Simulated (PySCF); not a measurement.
**SiO2 (silicon dioxide molecule) at PBE0/cc-pVTZ**

What is the vertical ionisation energy of SiO2 (silicon dioxide molecule) at PBE0/cc-pVTZ? 

The calculation is run with PySCF 2.14.0.

2 further runs of the same task are left out: 2 set aside as unsound or not needed.

### 1 Starting point

SiO2: 3 atoms, total charge 0, spin state singlet. SMILES: `O=[Si]=O`. The shape is that of a PBE0-D4/def2-TZVP optimisation.

Bond lengths: O1–Si2 1.506 Å, Si2–O3 1.506 Å. Angles: O1–Si2–O3 180.0°.

### 2 The energy at PBE0/cc-pVTZ

Contents of input.py:

```python
from pyscf import gto, dft

molecule = gto.M(
    atom='''
O    0.697730   1.229600   0.518760
Si  -0.000010   0.000000   0.000000
O   -0.697730  -1.229610  -0.518760
''',
    verbose=3,
    basis='cc-pvtz',
    max_memory=1860,
)

mf = dft.RKS(molecule, xc='pbe0')
mf.grids.level = 5
mf.conv_tol = 1e-10
mf.kernel()
if not mf.converged:
    mf = mf.newton().run(mf.mo_coeff, mf.mo_occ)

etot = mf.e_tot
print('E(%s) = %.9f' % ('PBE0', etot))
```

Started as:

```sh
$ OMP_NUM_THREADS=1 python input.py
```

Standard output:

```text
converged SCF energy = -439.729075500788
E(PBE0) = -439.729075501
```

Wall time 10 s (1 thread of Arm Neoverse V2, shared host); peak memory 0.45 GiB.

### 3 The doublet cation

Contents of run.py:

```python
from pyscf import gto, dft

mol = gto.M(
    atom='''
O      1.318519     2.323607     0.980314
Si    -0.000019     0.000000     0.000000
O     -1.318519    -2.323626    -0.980314
''',
    spin=1,
    unit='bohr',
    basis='cc-pvtz',
    max_memory=1860,
    verbose=4,
    charge=1,
)

myscf = dft.UKS(mol, xc='pbe0')
myscf.conv_tol = 1e-10
myscf.grids.level = 5
myscf.kernel()
if not myscf.converged:
    myscf = myscf.newton().run(myscf.mo_coeff, myscf.mo_occ)

e_tot = myscf.e_tot
print('Final energy', e_tot)
```

Started as:

```sh
$ OMP_NUM_THREADS=1 python run.py
```

Standard output:

```text
PySCF version 2.14.0

[INPUT] num. atoms = 3
[INPUT] num. electrons = 29
[INPUT] charge = 1
[INPUT] spin (= nelec alpha-beta = 2S) = 1
[INPUT] symmetry False subgroup None
[INPUT] Mole.unit = bohr
[INPUT] Symbol           X                Y                Z      unit          X                Y                Z       unit  Magmom
[INPUT]  1 O      0.697730206965   1.229599871534   0.518759828346 AA    1.318519000000   2.323607000000   0.980314000000 Bohr   0.0
[INPUT]  2 Si    -0.000010054367   0.000000000000   0.000000000000 AA   -0.000019000000   0.000000000000   0.000000000000 Bohr   0.0
[INPUT]  3 O     -0.697730206965  -1.229609925901  -0.518759828346 AA   -1.318519000000  -2.323626000000  -0.980314000000 Bohr   0.0

nuclear repulsion = 89.9564417345765
number of shells = 27
number of NR pGTOs = 143
number of NR cGTOs = 94
basis = cc-pvtz
ecp = {}

******** <class 'pyscf.dft.uks.UKS'> ********
method = UKS
initial guess = minao
damping factor = 0
level_shift factor = 0
DIIS = <class 'pyscf.scf.diis.CDIIS'>
diis_start_cycle = 1
diis_space = 8
diis_damp = 0
SCF conv_tol = 1e-10
SCF conv_tol_grad = None
SCF max_cycles = 50
direct_scf = True
direct_scf_tol = 1e-13
number electrons alpha = 15  beta = 14
XC library pyscf.dft.libxc version 7.0.0
    S. Lehtola, C. Steigemann, M. J.T. Oliveira, and M. A.L. Marques.,  SoftwareX 7, 1–5 (2018)
XC functionals = pbe0
radial grids:
    Treutler-Ahlrichs [JCP 102, 346 (1995); DOI:10.1063/1.469408] (M4) radial grids

becke partition: Becke, JCP 88, 2547 (1988); DOI:10.1063/1.454033
pruning grids: <function nwchem_prune>
grids dens level: 5
symmetrized grids: False
atomic radii adjust function: <function treutler_atomic_radii_adjust>
small_rho_cutoff = 0
Set gradient conv threshold to 1e-05
tot grids = 129512
init E= -439.94433163823
[... the frontier-level lines of each cycle are left out ...]



cycle= 1 E= -439.118320545301  delta_E= 0.826  |g|= 0.568  |ddm|= 1.26
cycle= 2 E= -438.679985092429  delta_E= 0.438  |g|= 1.21  |ddm|= 0.911
cycle= 3 E= -439.271175682276  delta_E= -0.591  |g|= 0.0377  |ddm|= 0.55
cycle= 4 E= -439.272154334077  delta_E= -0.000979  |g|= 0.0193  |ddm|= 0.035
cycle= 5 E= -439.272416734744  delta_E= -0.000262  |g|= 0.00645  |ddm|= 0.0151
cycle= 6 E= -439.272496955019  delta_E= -8.02e-05  |g|= 0.00372  |ddm|= 0.0131
cycle= 7 E= -439.272490647311  delta_E= 6.31e-06  |g|= 0.00603  |ddm|= 0.00465
cycle= 8 E= -439.272509195727  delta_E= -1.85e-05  |g|= 0.000372  |ddm|= 0.00383
cycle= 9 E= -439.272509490283  delta_E= -2.95e-07  |g|= 9.36e-05  |ddm|= 0.000877
cycle= 10 E= -439.272509505665  delta_E= -1.54e-08  |g|= 2.32e-05  |ddm|= 0.000201
cycle= 11 E= -439.272509506198  delta_E= -5.33e-10  |g|= 4.14e-06  |ddm|= 3.1e-05
cycle= 12 E= -439.272509506227  delta_E= -2.88e-11  |g|= 1.05e-06  |ddm|= 7.66e-06
Extra cycle  E= -439.272509506227  delta_E= -2.27e-13  |g|= 1.7e-06  |ddm|= 1.41e-06
converged SCF energy = -439.272509506227  <S^2> = 0.79902882  2S+1 = 2.0484422
Final energy -439.2725095062269
```

Wall time 18 s (1 thread of Arm Neoverse V2, shared host); peak memory 0.46 GiB.

### 4 Outcome

At PBE0/cc-pVTZ:

```
                                          quantity          value
                        singlet SiO2: total energy  -439.72908 Eh
                       singlet SiO2: dipole moment         0.00 D
                         singlet SiO2: HOMO energy       -9.85 eV
                         singlet SiO2: LUMO energy       -3.30 eV
                       singlet SiO2: HOMO–LUMO gap        6.55 eV
                      doublet cation: total energy  -439.27251 Eh
doublet cation: HOMO energy (highest over α and β)      -17.75 eV
 doublet cation: LUMO energy (lowest over α and β)      -15.01 eV
                              doublet cation: ⟨S²⟩          0.799
vertical ionisation energy (to the doublet cation)      12.424 eV
```

The vertical ionisation energy comes to 12.42 eV (286 kcal/mol). −ε(HOMO) before ionisation, 9.85 eV, is 2.57 eV below this ionisation energy. Mulliken charges (doublet cation) run from -0.01 on O1 to +1.03 on Si2; they depend strongly on the basis.
